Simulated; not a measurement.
**PS₂ (doublet): correlated methods under varied settings at distance S1–P2 = 1.911 Å**

What do other methods and options give for PS₂ (doublet) at this geometry, and how long do they take?

Program: an electronic-structure code, Gaussian basis. Level of theory: the settings change from run to run. These are calculated values, not measurements.

40 further runs of the same task are left out: 4 for a known fault of the program, 30 that didn't finish, 6 set aside as unsound or not needed.

### Step 1. The system

The geometry derives from a PBE0/def2-TZVP stationary point (not a proven minimum). One bond is set to the value named and the two fragments are kept rigid.

3 atoms, charge 0, spin multiplicity 2.

Atoms are counted from 1 here; the program's logs count them from 0.

Bond lengths: S1–P2 1.911 Å, P2–S3 1.911 Å. Angles: S1–P2–S3 132.6°.

### Step 2. MRCISD+Q(relaxed)(9,5)/6-31G

Contents of in.yaml:

```yaml
crystal:
  periodic: [false, false, false]
  atoms:
    - {symbol: S, position_ang: [0.000000, -0.250020, 1.750402]}
    - {symbol: P, position_ang: [0.000000, 0.517658, 0.000000]}
    - {symbol: S, position_ang: [0.000000, -0.250020, -1.750402]}
basis:
  gaussian: {orbitals: 6-31G}
magnetization: {spin_polarized: false, initial_magnetization: 1}
correlation: {method: fic_mrcisd_q_relaxed, electrons: outside_noble_gas, active_space: {window: {electrons: 9, orbitals: 5}}}
scf: {lower_state_search: light}
```

The run is started by

```sh
$ dft run in.yaml --threads 1 --pin off --events-out ev --progress --plain --max-ram 2393MiB
```

The program printed:

```text
Functional definition: HF
  name "HF"
  cite "Fock, Z. Phys. 61, 126 (1930) doi:10.1007/BF01340294"
  parent pbe
  exchange = exact_x
  correlation = 0
428 factors; integrals over basis functions are off by at most 8.3e-5 eV
mean field evaluation 1: about -30899.3446 eV, gradient 2.0e1 eV
mean field evaluation 2: about -30899.3541 eV, gradient 2.0e1 eV
mean field evaluation 4: about -30900.9472 eV, gradient 1.3e0 eV
mean field evaluation 8: about -30900.9676 eV, gradient 6.7e-2 eV
mean field evaluation 16: about -30900.9485 eV, gradient 4.5e-1 eV
mean field evaluation 32: about -30899.4309 eV, gradient 1.1e-5 eV
mean field -30900.96774770 eV, -1135.5896192998 hartree, gradient 2.8e-6 eV, S^2 0.750000; 6 other end points of the search recorded, 0 dependent functions left out
reference -30900.96774770 eV, -1135.5896192998 hartree; 24, 23 occupied and 15, 16 virtual orbitals, 428 factors
state -30900.96774770 eV, -1135.5896192998 hartree
contracted CI cycle   1: correlation 0.00000000 eV, 0.0000000000 hartree, residual 1.47e1 eV
contracted CI cycle   2: correlation -4.31906111 eV, -0.1587225684 hartree, residual 3.18e0 eV
contracted CI cycle   3: correlation -4.61092152 eV, -0.1694482406 hartree, residual 1.06e0 eV
contracted CI cycle   4: correlation -4.64808857 eV, -0.1708141045 hartree, residual 3.93e-1 eV
contracted CI cycle   5: correlation -4.65312602 eV, -0.1709992274 hartree, residual 1.36e-1 eV
contracted CI cycle   6: correlation -4.65369989 eV, -0.1710203166 hartree, residual 5.06e-2 eV
contracted CI cycle   7: correlation -4.65377267 eV, -0.1710229911 hartree, residual 1.49e-2 eV
contracted CI cycle   8: correlation -4.65377961 eV, -0.1710232461 hartree, residual 4.66e-3 eV
contracted CI cycle   9: correlation -4.65378029 eV, -0.1710232713 hartree, residual 1.65e-3 eV
contracted CI cycle  10: correlation -4.65378038 eV, -0.1710232745 hartree, residual 5.52e-4 eV
state -30900.96774770 eV, -1135.5896192998 hartree; corrected -30906.18791557 eV, -1135.7814569307 hartree
WARN: 4 active orbitals are nearly empty or full. The corrections depend on them more than the energy does, and are more stable in an active space without them
Total energy: -30906.18791557 eV, -1135.7814569307 hartree
```

Wall time 1.9 s (1 thread of Arm Neoverse V1, shared host).

From the report: 2 determinants; active occupations 2.00, 2.00, 2.00, 2.00, 1.00. The report marks this result as in doubt.

### Step 3. HF/STO-3G

Contents of in.yaml:

```yaml
crystal:
  periodic: [false, false, false]
  atoms:
    - {symbol: S, position_ang: [0.000000, -0.250020, 1.750402]}
    - {symbol: P, position_ang: [0.000000, 0.517658, 0.000000]}
    - {symbol: S, position_ang: [0.000000, -0.250020, -1.750402]}
basis:
  gaussian: {orbitals: STO-3G}
magnetization: {spin_polarized: false, initial_magnetization: 1}
hamiltonian: {xc: hf}
scf: {lower_state_search: full}
output: {forces: true, orbitals: {seedname: orbitals}}
```

The command is unchanged.

The program printed:

```text
Functional definition: HF
  name "HF"
  cite "Fock, Z. Phys. 61, 126 (1930) doi:10.1007/BF01340294"
  parent pbe
  exchange = exact_x
  correlation = 0
283 factors; integrals over basis functions are off by at most 9.1e-6 eV
mean field evaluation 1: about -30559.8742 eV, gradient 2.7e1 eV
mean field evaluation 2: about -30559.9006 eV, gradient 2.7e1 eV
mean field evaluation 4: about -30563.1782 eV, gradient 6.5e-1 eV
mean field evaluation 8: about -30563.1861 eV, gradient 8.8e-3 eV
mean field evaluation 16: about -30563.1861 eV, gradient 2.8e-5 eV
mean field evaluation 32: about -30563.1861 eV, gradient 4.9e-2 eV
mean field evaluation 64: about -30560.3721 eV, gradient 4.4e0 eV
mean field evaluation 96: about -30563.1449 eV, gradient 6.5e-1 eV
mean field evaluation 128: about -30561.3987 eV, gradient 8.8e-1 eV
mean field evaluation 160: about -30563.3362 eV, gradient 4.1e-1 eV
mean field evaluation 192: about -30563.3756 eV, gradient 1.1e-5 eV
mean field -30563.37556384 eV, -1123.1833353711 hartree, gradient 1.5e-5 eV, S^2 0.750000; 9 other end points of the search recorded, 0 dependent functions left out
the calculation of the forces begins
reference -30563.37556384 eV, -1123.1833353711 hartree; 24, 23 occupied and 3, 4 virtual orbitals, 283 factors
WARN: the results are in doubt because the forces break the atoms' symmetry
Total energy: -30563.37556384 eV, -1123.1833353711 hartree
Atom 0 at     0.000000    -0.250020     1.750402 Å, force     0.000000    -0.984134    -0.533158 eV/Å
Atom 1 at     0.000000     0.517658     0.000000 Å, force    -0.000000     3.153342     2.702131 eV/Å
Atom 2 at     0.000000    -0.250020    -1.750402 Å, force     0.000000    -2.169209    -2.168973 eV/Å
Dipole moment:    -0.000000    -0.010341    -0.237608 e Å
In doubt: the forces break the atoms' symmetry
```

Run time: 0.72 s. Hardware: 1 thread of Arm Neoverse V1, shared host.

Mind the lines of doubt at the end of the log.

### Step 4. HF/cc-pVDZ

in.yaml: that of step 3 with these lines changed.

```diff
@@ -7,3 +7,3 @@
 basis:
-  gaussian: {orbitals: STO-3G}
+  gaussian: {orbitals: cc-pVDZ}
 magnetization: {spin_polarized: false, initial_magnetization: 1}
@@ -11,2 +11,2 @@
 scf: {lower_state_search: full}
-output: {forces: true, orbitals: {seedname: orbitals}}
+output: {orbitals: {seedname: orbitals}}
```

Launched as before.

The program printed:

```text
Functional definition: HF
  name "HF"
  cite "Fock, Z. Phys. 61, 126 (1930) doi:10.1007/BF01340294"
  parent pbe
  exchange = exact_x
  correlation = 0
580 factors; integrals over basis functions are off by at most 7.7e-4 eV
mean field evaluation 1: about -30905.1366 eV, gradient 1.8e1 eV
mean field evaluation 2: about -30905.1450 eV, gradient 1.8e1 eV
mean field evaluation 4: about -30906.3408 eV, gradient 1.9e0 eV
mean field evaluation 8: about -30906.3736 eV, gradient 1.2e-1 eV
mean field evaluation 16: about -30906.0077 eV, gradient 6.1e0 eV
mean field evaluation 32: about -30904.9087 eV, gradient 9.8e0 eV
mean field evaluation 64: about -30904.5794 eV, gradient 1.2e-1 eV
mean field evaluation 96: about -30904.5795 eV, gradient 4.9e-2 eV
mean field evaluation 128: about -30904.7159 eV, gradient 1.7e-4 eV
mean field evaluation 160: about -30904.7159 eV, gradient 1.7e-4 eV
mean field -30906.37417803 eV, -1135.7883019498 hartree, gradient 4.0e-5 eV, S^2 0.750000; 7 other end points of the search recorded, 0 dependent functions left out
reference -30906.37417803 eV, -1135.7883019498 hartree; 24, 23 occupied and 30, 31 virtual orbitals, 580 factors
Total energy: -30906.37417803 eV, -1135.7883019498 hartree
```

Wall time 2.7 s (1 thread of Arm Neoverse V1, shared host).

### Step 5. NEVPT4(SD)(9,5)/STO-3G

in.yaml: that of step 4 with these lines changed.

```diff
@@ -7,6 +7,4 @@
 basis:
-  gaussian: {orbitals: cc-pVDZ}
+  gaussian: {orbitals: STO-3G}
 magnetization: {spin_polarized: false, initial_magnetization: 1}
-hamiltonian: {xc: hf}
-scf: {lower_state_search: full}
-output: {orbitals: {seedname: orbitals}}
+correlation: {method: fic_nevpt4_sd, electrons: outside_noble_gas, active_space: {window: {electrons: 9, orbitals: 5}}}
```

The command is unchanged.

The program printed:

```text
Functional definition: HF
  name "HF"
  cite "Fock, Z. Phys. 61, 126 (1930) doi:10.1007/BF01340294"
  parent pbe
  exchange = exact_x
  correlation = 0
283 factors; integrals over basis functions are off by at most 9.1e-6 eV
mean field evaluation 1: about -30559.8742 eV, gradient 2.7e1 eV
mean field evaluation 2: about -30559.9006 eV, gradient 2.7e1 eV
mean field evaluation 4: about -30563.1782 eV, gradient 6.5e-1 eV
mean field evaluation 8: about -30563.1861 eV, gradient 8.8e-3 eV
mean field evaluation 16: about -30563.1861 eV, gradient 2.8e-5 eV
mean field evaluation 32: about -30563.1091 eV, gradient 2.0e0 eV
mean field evaluation 64: about -30557.2596 eV, gradient 6.8e0 eV
mean field evaluation 96: about -30561.8365 eV, gradient 8.5e-1 eV
mean field -30563.37556384 eV, -1123.1833353711 hartree, gradient 9.9e-6 eV, S^2 0.750000; 13 other end points of the search recorded, 0 dependent functions left out
mean field evaluation 128: about -30563.1535 eV, gradient 4.9e-2 eV
reference -30563.18607344 eV, -1123.1763717272 hartree; 24, 23 occupied and 3, 4 virtual orbitals, 283 factors
state -30563.37556384 eV, -1123.1833353711 hartree
state -30563.37556384 eV, -1123.1833353711 hartree; corrected -30566.62629700 eV, -1123.3027976114 hartree
WARN: 4 active orbitals are nearly empty or full. The corrections depend on them more than the energy does, and are more stable in an active space without them
Total energy: -30566.62629700 eV, -1123.3027976114 hartree
```

Run time: 2.3 s. Hardware: 1 thread of Arm Neoverse V1, shared host.

From the report: 3 determinants; active occupations 2.00, 2.00, 2.00, 2.00, 1.00. The report marks this result as in doubt.

### Step 6. CCSDT on UHF/STO-3G

Contents of in.yaml:

```yaml
crystal:
  periodic: [false, false, false]
  atoms:
    - {symbol: S, position_ang: [0.000000, -0.250020, 1.750402]}
    - {symbol: P, position_ang: [0.000000, 0.517658, 0.000000]}
    - {symbol: S, position_ang: [0.000000, -0.250020, -1.750402]}
basis:
  gaussian: {orbitals: STO-3G}
magnetization: {spin_polarized: true, initial_magnetization: 1}
correlation: {method: ccsdt, electrons: outside_noble_gas}
output: {forces: true}
```

Launched as before.

The program printed:

```text
Functional definition: HF
  name "HF"
  cite "Fock, Z. Phys. 61, 126 (1930) doi:10.1007/BF01340294"
  parent pbe
  exchange = exact_x
  correlation = 0
470 factors; integrals over basis functions are off by at most 2.7e-8 eV
mean field evaluation 1: about -30559.9120 eV, gradient 2.0e1 eV
mean field evaluation 2: about -30559.9364 eV, gradient 2.0e1 eV
mean field evaluation 4: about -30563.2769 eV, gradient 9.7e-1 eV
mean field evaluation 8: about -30563.3025 eV, gradient 1.5e-3 eV
mean field evaluation 16: about -30563.3055 eV, gradient 1.9e-1 eV
mean field evaluation 32: about -30561.3602 eV, gradient 6.0e0 eV
mean field evaluation 64: about -30563.3677 eV, gradient 2.1e0 eV
mean field evaluation 96: about -30563.0402 eV, gradient 7.4e-1 eV
mean field evaluation 128: about -30563.5984 eV, gradient 3.1e-1 eV
mean field evaluation 160: about -30561.7265 eV, gradient 1.7e0 eV
mean field evaluation 192: about -30562.9023 eV, gradient 1.1e0 eV
mean field evaluation 224: about -30562.3605 eV, gradient 1.1e-2 eV
mean field evaluation 256: about -30561.8309 eV, gradient 4.2e-1 eV
mean field evaluation 288: about -30555.4954 eV, gradient 6.4e0 eV
mean field evaluation 320: about -30561.4853 eV, gradient 1.8e0 eV
mean field evaluation 352: about -30558.9883 eV, gradient 8.2e0 eV
mean field evaluation 384: about -30562.0884 eV, gradient 4.9e0 eV
mean field evaluation 416: about -30559.9446 eV, gradient 1.3e1 eV
mean field evaluation 448: about -30561.8063 eV, gradient 3.1e-3 eV
mean field evaluation 480: about -30558.3748 eV, gradient 5.7e0 eV
mean field evaluation 512: about -30555.4324 eV, gradient 1.7e0 eV
mean field evaluation 544: about -30557.6031 eV, gradient 4.0e-2 eV
mean field evaluation 576: about -30557.4294 eV, gradient 2.7e-2 eV
mean field evaluation 608: about -30562.7576 eV, gradient 1.5e-2 eV
mean field evaluation 640: about -30561.3675 eV, gradient 1.1e-2 eV
mean field evaluation 672: about -30560.7620 eV, gradient 3.3e-2 eV
mean field evaluation 704: about -30562.7575 eV, gradient 5.5e-2 eV
mean field evaluation 736: about -30561.3668 eV, gradient 1.3e-1 eV
mean field evaluation 768: about -30560.2244 eV, gradient 1.1e0 eV
mean field evaluation 800: about -30563.4182 eV, gradient 8.1e-3 eV
mean field evaluation 832: about -30563.0075 eV, gradient 3.1e-2 eV
mean field evaluation 864: about -30561.6772 eV, gradient 2.1e0 eV
mean field evaluation 896: about -30561.3665 eV, gradient 1.5e-1 eV
mean field evaluation 928: about -30559.7915 eV, gradient 1.0e-3 eV
mean field evaluation 960: about -30560.0965 eV, gradient 1.2e1 eV
mean field evaluation 992: about -30562.5546 eV, gradient 2.9e0 eV
mean field evaluation 1024: about -30556.7416 eV, gradient 6.1e0 eV
mean field evaluation 1056: about -30562.0177 eV, gradient 1.3e0 eV
mean field evaluation 1088: about -30562.2003 eV, gradient 9.1e-3 eV
mean field evaluation 1120: about -30561.0280 eV, gradient 4.2e0 eV
mean field evaluation 1152: about -30563.5802 eV, gradient 9.1e-1 eV
mean field evaluation 1184: about -30563.4181 eV, gradient 3.3e-2 eV
mean field evaluation 1216: about -30562.9507 eV, gradient 8.9e-1 eV
mean field evaluation 1248: about -30561.9083 eV, gradient 8.3e0 eV
mean field evaluation 1280: about -30559.6158 eV, gradient 1.3e1 eV
mean field evaluation 1312: about -30561.9356 eV, gradient 4.3e0 eV
mean field evaluation 1344: about -30560.1701 eV, gradient 1.5e-3 eV
mean field evaluation 1376: about -30560.2912 eV, gradient 4.6e-4 eV
mean field evaluation 1408: about -30563.4384 eV, gradient 3.1e-4 eV
mean field -30563.72570951 eV, -1123.1962029872 hartree, gradient 1.3e-6 eV, S^2 1.289196; 36 other end points of the search recorded, 0 dependent functions left out
determinant -30563.72570951 eV, -1123.1962029872 hartree, with singles and doubles -30566.86414279 eV, -1123.3115382830 hartree
determinant -30563.63682171 eV, -1123.1929364206 hartree, with singles and doubles -30566.81167038 eV, -1123.3096099574 hartree
determinant -30563.60309428 eV, -1123.1916969606 hartree, with singles and doubles -30566.86774664 eV, -1123.3116707219 hartree
determinant -30563.46502193 eV, -1123.1866228953 hartree, with singles and doubles -30565.75860563 eV, -1123.2709105415 hartree
determinant -30563.43840856 eV, -1123.1856448720 hartree, with singles and doubles -30566.84746319 eV, -1123.3109253190 hartree
determinant -30563.30245225 eV, -1123.1806485698 hartree, with singles and doubles -30566.85711359 eV, -1123.3112799647 hartree
determinant -30563.00758293 eV, -1123.1698123220 hartree, with singles and doubles -30565.22995460 eV, -1123.2514829744 hartree
determinant -30562.75756890 eV, -1123.1606244759 hartree, with singles and doubles -30564.63056007 eV, -1123.2294556317 hartree
determinant -30562.36050140 eV, -1123.1460325143 hartree, with singles and doubles -30565.26546003 eV, -1123.2527877752 hartree
determinant -30562.20032497 eV, -1123.1401461392 hartree, with singles and doubles -30565.68057867 eV, -1123.2680431037 hartree
determinant -30562.06561808 eV, -1123.1351957523 hartree, with singles and doubles -30564.43209716 eV, -1123.2221622545 hartree
determinant -30561.89550801 eV, -1123.1289443227 hartree, with singles and doubles -30564.17240085 eV, -1123.2126185912 hartree
determinant -30561.80631815 eV, -1123.1256666558 hartree, with singles and doubles -30565.20653934 eV, -1123.2506224797 hartree
determinant -30561.77260089 eV, -1123.1244275691 hartree, with singles and doubles -30565.30986989 eV, -1123.2544198072 hartree
determinant -30561.76103262 eV, -1123.1240024432 hartree, with singles and doubles -30564.36127287 eV, -1123.2195595097 hartree
determinant -30561.36754548 eV, -1123.1095420575 hartree, with singles and doubles -30564.22802658 eV, -1123.2146627992 hartree
determinant -30560.76206502 eV, -1123.0872910610 hartree, with singles and doubles -30563.95147402 eV, -1123.2044996800 hartree
determinant -30560.29124146 eV, -1123.0699886144 hartree, with singles and doubles -30562.72885120 eV, -1123.1595691201 hartree
determinant -30560.25758554 eV, -1123.0687517820 hartree, with singles and doubles -30563.90170215 eV, -1123.2026705975 hartree
determinant -30563.72570951 eV, -1123.1962029872 hartree, with singles and doubles -30566.94391462 eV, -1123.3144698436 hartree
determinant -30563.63682171 eV, -1123.1929364206 hartree, with singles and doubles -30566.95212543 eV, -1123.3147715851 hartree
determinant -30563.60309428 eV, -1123.1916969606 hartree, with singles and doubles -30566.95347644 eV, -1123.3148212339 hartree
determinant -30563.43840856 eV, -1123.1856448720 hartree, with singles and doubles -30566.90302801 eV, -1123.3129672884 hartree
determinant -30563.30245225 eV, -1123.1806485698 hartree, with singles and doubles -30566.85727288 eV, -1123.3112858185 hartree
determinant -30563.41816857 eV, -1123.1849010660 hartree, with singles and doubles -30566.85844058 eV, -1123.3113287306 hartree
determinant -30563.41816857 eV, -1123.1849010660 hartree, with singles and doubles -30566.90093929 eV, -1123.3128905293 hartree
15 core orbitals not correlated: weight in the atoms' cores, before any rotation towards them, 1.000 or more for the frozen orbitals, at most 0.000 for the correlated occupied ones
reference -30563.72570951 eV, -1123.1962029872 hartree; 9, 8 occupied and 3, 4 virtual orbitals, 470 factors
second order -1.87460210 eV of doubles, -0.00000000 eV of singles
cycle   1  -2.17686651 eV  change   -3.0e-1 eV  update   1.2e-1
cycle   2  -2.56524178 eV  change   -3.9e-1 eV  update   8.6e-2
cycle   3  -3.05552415 eV  change   -4.9e-1 eV  update   7.7e-2
cycle   4  -3.18938967 eV  change   -1.3e-1 eV  update   4.9e-2
cycle   5  -3.33759720 eV  change   -1.5e-1 eV  update   3.5e-2
cycle   6  -3.47159754 eV  change   -1.3e-1 eV  update   2.7e-2
cycle   7  -3.50951523 eV  change   -3.8e-2 eV  update   1.8e-2
cycle   8  -3.55437047 eV  change   -4.5e-2 eV  update   1.2e-2
cycle   9  -3.57496911 eV  change   -2.1e-2 eV  update   7.4e-3
cycle  10  -3.57253590 eV  change    2.4e-3 eV  update   5.2e-3
cycle  11  -3.58533088 eV  change   -1.3e-2 eV  update   3.5e-3
cycle  12  -3.58499744 eV  change    3.3e-4 eV  update   2.1e-3
cycle  13  -3.58186135 eV  change    3.1e-3 eV  update   1.3e-3
cycle  14  -3.58297624 eV  change   -1.1e-3 eV  update   6.8e-4
cycle  15  -3.58334385 eV  change   -3.7e-4 eV  update   4.5e-4
cycle  16  -3.58415969 eV  change   -8.2e-4 eV  update   3.2e-4
cycle  17  -3.58434931 eV  change   -1.9e-4 eV  update   2.0e-4
cycle  18  -3.58431995 eV  change    2.9e-5 eV  update   1.3e-4
cycle  19  -3.58434463 eV  change   -2.5e-5 eV  update   7.5e-5
cycle  20  -3.58434985 eV  change   -5.2e-6 eV  update   5.0e-5
cycle  21  -3.58432891 eV  change    2.1e-5 eV  update   2.9e-5
cycle  22  -3.58432529 eV  change    3.6e-6 eV  update   1.8e-5
cycle  23  -3.58429208 eV  change    3.3e-5 eV  update   1.3e-5
cycle  24  -3.58427509 eV  change    1.7e-5 eV  update   6.6e-6
cycle  25  -3.58426994 eV  change    5.2e-6 eV  update   3.0e-6
cycle  26  -3.58426934 eV  change    6.0e-7 eV  update   1.9e-6
cycle  27  -3.58427248 eV  change   -3.1e-6 eV  update   1.3e-6
cycle  28  -3.58427528 eV  change   -2.8e-6 eV  update   7.5e-7
cycle  29  -3.58427648 eV  change   -1.2e-6 eV  update   4.1e-7
cycle  30  -3.58427686 eV  change   -3.8e-7 eV  update   2.5e-7
cycle  31  -3.58427698 eV  change   -1.2e-7 eV  update   1.7e-7
cycle  32  -3.58427712 eV  change   -1.4e-7 eV  update   1.3e-7
the calculation of the forces begins
WARN: the results are in doubt because the forces break the atoms' symmetry
Total energy: -30567.30998663 eV, -1123.3279227417 hartree
Atom 0 at     0.000000    -0.250020     1.750402 Å, force    -0.000000    -1.448554     1.978249 eV/Å
Atom 1 at     0.000000     0.517658     0.000000 Å, force     0.000000     2.905760     0.019726 eV/Å
Atom 2 at     0.000000    -0.250020    -1.750402 Å, force     0.000000    -1.457206    -1.997975 eV/Å
Dipole moment:     0.000000     0.026975     0.004754 e Å
In doubt: the forces break the atoms' symmetry
```

Wall time 13 s (1 thread of Arm Neoverse V1, shared host).

From the report: ⟨S²⟩ of the determinant 1.289 (pure doublet: 0.75); correlation -3.5843 eV; T1 0.129; largest double amplitude 0.25. The determinant is far from a pure spin state, so its energy mixes those of several spin states (harmless only where they are near-degenerate, as at dissociation). Mind the lines of doubt at the end of the log.

### Step 7. NEVPT4(SD)(5,6)/STO-3G

Contents of in.yaml:

```yaml
crystal:
  periodic: [false, false, false]
  atoms:
    - {symbol: S, position_ang: [0.000000, -0.250020, 1.750402]}
    - {symbol: P, position_ang: [0.000000, 0.517658, 0.000000]}
    - {symbol: S, position_ang: [0.000000, -0.250020, -1.750402]}
basis:
  gaussian: {orbitals: STO-3G, fitting: {mean_field: def2-universal-jkfit}}
magnetization: {spin_polarized: false, initial_magnetization: 1}
correlation: {method: fic_nevpt4_sd, electrons: valence, active_space: {window: {electrons: 5, orbitals: 6}}}
```

The command is unchanged.

The program printed:

```text
Functional definition: HF
  name "HF"
  cite "Fock, Z. Phys. 61, 126 (1930) doi:10.1007/BF01340294"
  parent pbe
  exchange = exact_x
  correlation = 0
384 factors; integrals over basis functions are off by at most 8.7e-3 eV
mean field evaluation 1: about -30559.9236 eV, gradient 2.7e1 eV
mean field evaluation 2: about -30561.5492 eV, gradient 1.9e1 eV
mean field evaluation 4: about -30563.1981 eV, gradient 4.4e-1 eV
mean field evaluation 8: about -30563.2006 eV, gradient 7.8e-3 eV
mean field evaluation 16: about -30563.2950 eV, gradient 2.0e0 eV
mean field evaluation 32: about -30562.3028 eV, gradient 6.9e-1 eV
mean field evaluation 64: about -30561.3112 eV, gradient 1.5e1 eV
mean field evaluation 96: about -30563.1981 eV, gradient 4.4e-1 eV
mean field -30563.39017320 eV, -1123.1838722553 hartree, gradient 2.5e-6 eV, S^2 0.750000; 14 other end points of the search recorded, 0 dependent functions left out
reference -30563.20058116 eV, -1123.1769048763 hartree; 24, 23 occupied and 3, 4 virtual orbitals, 384 factors
state -30565.16821910 eV, -1123.2492142369 hartree
state -30565.16821910 eV, -1123.2492142369 hartree; corrected -30566.57149075 eV, -1123.3007835188 hartree
Total energy: -30566.57149075 eV, -1123.3007835188 hartree
```

Wall time 4.1 s (1 thread of Arm Neoverse V1, shared host).

From the report: 152 determinants; active occupations 1.97, 1.86, 1.00, 0.14, 0.03, 0.00.

(Part 1 of 2 ends here.)
